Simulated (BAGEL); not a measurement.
# C2H3Cl (SMILES C=CCl) at HF/3-21G (density fitting with cc-pvqz-jkfit)

What is the vertical singlet–triplet gap of C2H3Cl at HF/3-21G (density fitting with cc-pvqz-jkfit)? 

The results are computed with BAGEL 1.2.2.

2 further runs of the same task are left out: 2 set aside as unsound or not needed.

**Measured values to compare with.**

From NIST CCCBDB, for the gas: dipole moment 1.45 D.

How close the calculation comes is told below.

## Step 1: The system as given

The species is C2H3Cl (6 atoms), meant as a singlet with charge 0. As SMILES, `C=CCl`. The shape is that of a PBE0-D4/def2-TZVP optimisation.

Bond lengths: C1–C2 1.320 Å, C2–Cl3 1.721 Å, C1–H4 1.083 Å, C1–H5 1.083 Å, C2–H6 1.083 Å. Angles: C1–C2–Cl3 123.5°, C1–C2–H6 123.6°, Cl3–C2–H6 112.9°, C2–C1–H4 122.1°, C2–C1–H5 119.4°, H4–C1–H5 118.4°.

## Step 2: A single-point energy at HF/3-21G (density fitting with cc-pvqz-jkfit)

File hf.json:

```json
{ "bagel" : [

{
  "title" : "molecule",
  "basis" : "3-21g",
  "df_basis" : "cc-pvqz-jkfit",
  "angstrom" : "true",
  "geometry" : [
    { "atom" : "C", "xyz" : [   -0.461860,    0.202020,   -0.539180 ] },
    { "atom" : "C", "xyz" : [    0.378470,   -0.011560,    0.455830 ] },
    { "atom" : "Cl", "xyz" : [    0.897380,   -1.579540,    0.939640 ] },
    { "atom" : "H", "xyz" : [   -0.883050,   -0.607730,   -1.121290 ] },
    { "atom" : "H", "xyz" : [   -0.744690,    1.217510,   -0.788270 ] },
    { "atom" : "H", "xyz" : [    0.813760,    0.779300,    1.053260 ] }
  ]
},
{
  "title" : "hf"
},
{
  "title" : "print",
  "file" : "orbitals.molden",
  "orbitals" : "true"
}

]}
```

Started as:

```bash
$ BAGEL_NUM_THREADS=1 BAGEL hf.json > hf.out
```

Log:

```text
* using 1 threads per process

  ===============================================================
  ===============================================================

  *** Geometry ***

  { "atom" : "C", "xyz" : [     -0.872789,      0.381762,     -1.018903 ] },
  { "atom" : "C", "xyz" : [      0.715205,     -0.021845,      0.861394 ] },
  { "atom" : "Cl", "xyz" : [      1.695802,     -2.984898,      1.775662 ] },
  { "atom" : "H", "xyz" : [     -1.668723,     -1.148443,     -2.118931 ] },
  { "atom" : "H", "xyz" : [     -1.407260,      2.300760,     -1.489614 ] },
  { "atom" : "H", "xyz" : [      1.537784,      1.472664,      1.990373 ] },

  Number of auxiliary basis functions:      513

  Since a DF basis is specified, we compute 2- and 3-index integrals:
    o Being stored without compression. Storage requirement is 0.006 GB

  Number of basis functions:       37
  Number of electrons      :       32

    * METHOD: MOLECULE                             0.20

  *** RHF ***

  === Nuclear Repulsion ===
    89.2688569740

      * DIIS with orbital gradients will be used.

  === RHF iteration (3-21g) ===
      0       -534.26540282          0.01715820           0.02
      1       -534.30395772          0.00693473           0.02
      2       -534.30906208          0.00209345           0.02
      3       -534.30980168          0.00040301           0.02
      4       -534.30984029          0.00012414           0.02
      5       -534.30984642          0.00003158           0.02
      6       -534.30984680          0.00000806           0.02
      7       -534.30984682          0.00000180           0.02
      8       -534.30984683          0.00000071           0.02
      9       -534.30984683          0.00000030           0.02
     10       -534.30984683          0.00000006           0.02
     11       -534.30984683          0.00000002           0.02
     12       -534.30984683          0.00000000           0.02
    * SCF iteration converged.

    * Permanent dipole moment:
           (    0.297126,    -0.712857,     0.293850) a.u.

    * METHOD: HF                                   0.33

    * METHOD: PRINT                                0.00

  ===============================================================
```

Run time: 0.67 s. Hardware: 1 thread of Arm Neoverse V1, shared host.

## Step 3: The triplet at the same level

Edit hf.json of step 2 so:

```diff
@@ -16,10 +16,4 @@
 },
-{
-  "title" : "hf"
-},
-{
-  "title" : "print",
-  "file" : "orbitals.molden",
-  "orbitals" : "true"
-}
+{ "title" : "uhf", "nopen" : 2 },
+{ "title" : "print", "file" : "orbitals.molden", "orbitals" : "true" }
```

Started as:

```bash
$ BAGEL_NUM_THREADS=1 BAGEL hf.json > hf.out
```

Log:

```text
* using 1 threads per process

  ===============================================================
  ===============================================================

  *** Geometry ***

  { "atom" : "C", "xyz" : [     -0.872789,      0.381762,     -1.018903 ] },
  { "atom" : "C", "xyz" : [      0.715205,     -0.021845,      0.861394 ] },
  { "atom" : "Cl", "xyz" : [      1.695802,     -2.984898,      1.775662 ] },
  { "atom" : "H", "xyz" : [     -1.668723,     -1.148443,     -2.118931 ] },
  { "atom" : "H", "xyz" : [     -1.407260,      2.300760,     -1.489614 ] },
  { "atom" : "H", "xyz" : [      1.537784,      1.472664,      1.990373 ] },

  Number of auxiliary basis functions:      513

  Since a DF basis is specified, we compute 2- and 3-index integrals:
    o Being stored without compression. Storage requirement is 0.006 GB

  Number of basis functions:       37
  Number of electrons      :       32

    * METHOD: MOLECULE                             0.19

  *** Open-shell HF ***

  === Nuclear Repulsion ===
    89.2688569740

      * DIIS with orbital gradients will be used.

  === UHF iteration (3-21g) ===
      0       -534.12880335          0.03013893           0.04
      1       -534.17102248          0.00771728           0.04
      2       -534.17755914          0.00340643           0.04
      3       -534.17965451          0.00176053           0.04
      4       -534.18052212          0.00075279           0.04
      5       -534.18076431          0.00022594           0.04
      6       -534.18078305          0.00002563           0.04
      7       -534.18078638          0.00000831           0.04
      8       -534.18078788          0.00000324           0.04
      9       -534.18078837          0.00000209           0.04
     10       -534.18078851          0.00000092           0.04
     11       -534.18078853          0.00000035           0.04
     12       -534.18078854          0.00000012           0.04
     13       -534.18078854          0.00000005           0.04
     14       -534.18078854          0.00000002           0.04
     15       -534.18078854          0.00000001           0.04
     16       -534.18078854          0.00000000           0.04
    * SCF iteration converged.

    * S^2 (UHF) is 2.0229

    * Permanent dipole moment:
           (    0.247823,    -0.666458,     0.238553) a.u.

    * METHOD: UHF                                  0.72

    * METHOD: PRINT                                0.00

  ===============================================================
```

Run time: 1.1 s. Hardware: 1 thread of Arm Neoverse V1, shared host.

## Step 4: Results

At HF/3-21G (density fitting with cc-pvqz-jkfit):

| quantity | value |
| --- | --- |
| singlet: total energy | -534.30985 Eh |
| singlet: dipole moment | 2.10 D |
| singlet: HOMO energy | -10.24 eV |
| singlet: LUMO energy | 4.29 eV |
| singlet: HOMO–LUMO gap | 14.53 eV |
| triplet: total energy | -534.18079 Eh |
| triplet: dipole moment | 1.91 D |
| triplet: ⟨S²⟩ | 2.023 |
| vertical energy of the triplet above the singlet | 3.512 eV |

In words: At this shape the triplet lies 3.51 eV (339 kJ/mol) above the singlet. At HF/3-21G: Experiment gives 1.45 D for the dipole moment (NIST CCCBDB), so the computed value is 0.65 D (45 %) too high.
